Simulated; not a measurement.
Results of r²SCAN0 (plane waves, PAW) for rock-salt RbCl.

Run with plane-wave cutoff 520 eV, 8×8×8 k mesh, Fermi–Dirac smearing 0.01 eV, scalar-relativistic PAW data made under PBE.

The direct gap at Γ against volume; x = 100 ln(V/35.940 Å³). One gap is withheld.

```
V (Å³/atom)      x  gap (eV)
-----------  -----  --------
34.143       -5.13         ?
35.195       -2.09     7.376
35.940        0.00     7.304
36.839        2.47     7.222
37.737        4.88     7.144
```

Q: Fit a straight line to the rows shown, give the volume deformation potential and predict the withheld gap.

A: Means of the 4 rows: x̄ = 1.315, ȳ = 7.2615 eV. Σ(x − x̄)(y − ȳ) = -0.9103 and Σ(x − x̄)² = 27.366, so the slope is -0.0333 eV per unit of x, and dE_g/d ln V = -3.3 eV. At x = -5.13: 7.2615 + (-0.0333) × (-5.13 − (1.315)) = 7.476 eV. The run gives 7.483 eV, 0.007 eV above the line, as the curve bends the same way over all rows.

Measured, for comparison: band gap 8.5 eV (temperature not stated, not corrected to a static lattice, our sources range from 8.29 to 8.50; as tabulated in Aguado et al. (1998), arXiv:cond-mat/9809176).

Spin–orbit coupling is not included.
